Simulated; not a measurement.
P:
```
P
1.0
    1.65532    -5.64712     0.00000
    1.65532     5.64712     0.00000
    0.00000     0.00000     4.56555
P
4
Cartesian
  1.65532   1.06068   2.67777
  1.65532  -1.06068   1.88778
  1.65532  -4.58645   4.17056
  1.65532   4.58645   0.39500
```

This is the PBE-relaxed structure. Tensor components refer to the Cartesian frame of this cell.

Problem. All from DFT-PBE with PAW potentials, unless another level is named. Predict the band gap.

Solution. 0.14 eV (direct).

Problem. Next, the valence-band maximum?

Solution. at Y (k = 0.500, 0.500, 0.000).

Space group Cmce (black phosphorus). The PBE relaxation kept the symmetry of its start. The volume lies 12 % above the measured one (temperature not stated; as given in S. Appalakondaiah, G. Vaitheeswaran, S. Lebègue et al., Physical Review B (2012), arXiv:1211.3512). A crystal of weakly bound layers computed without a dispersion correction: the cell and the soft elastic constants depend strongly on that.

Potentials: the earlier of the program's two PAW sets.
